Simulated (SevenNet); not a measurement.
Results of the machine-learned potential SevenNet-0 (trained on PBE and PBE+U data) for chalcopyrite AgGaS2.

Computed at the level's own relaxed cell.

Elastic tensor (GPa, Voigt notation, ions relaxed):

```
   74.6    48.8    48.4     0.0     0.0     0.0
   48.8    74.7    48.5     0.0     0.0     0.0
   48.4    48.5    64.9     0.0     0.0     0.0
    0.0     0.0     0.0    23.5     0.0     0.0
    0.0     0.0     0.0     0.0    23.4     0.0
    0.0     0.0     0.0     0.0     0.0    22.9
```

**Question.** Work out the Voigt, Reuss and Hill averages of the bulk and shear moduli, Young's modulus and Poisson's ratio from the printed constants.

**Answer.** K_V = [C11 + C22 + C33 + 2(C12 + C13 + C23)]/9 = [214.2 + 2 × 145.7]/9 = 56.2 GPa. G_V = [214.2 − 145.7 + 3 × 69.8]/15 = 18.5 GPa. From the compliances S = C⁻¹, K_R = 55.8 and G_R = 16.2 GPa. Hill means: K = 56.0, G = 17.4 GPa. E = 9KG/(3K + G) = 47 GPa, ν = (3K − 2G)/(6K + 2G) = 0.36, K/G = 3.22.

Measured, for comparison: elastic constant C11 87.9 GPa, elastic constant C12 58.4 GPa, elastic constant C44 24.1 GPa, elastic constant C33 75.8 GPa, elastic constant C13 59.2 GPa, elastic constant C66 30.8 GPa (temperature not stated, no zero-point or thermal correction; as tabulated in Oses et al. (2018), arXiv:1811.08464). Computed (rounded) less measured: elastic constant C11 -15 %, elastic constant C12 -16 %, elastic constant C44 -2 %, elastic constant C33 -14 %, elastic constant C13 -18 %, elastic constant C66 -26 %.

A machine-learned potential is trained on density-functional data: it inherits that level's misses and adds fitting errors of its own.
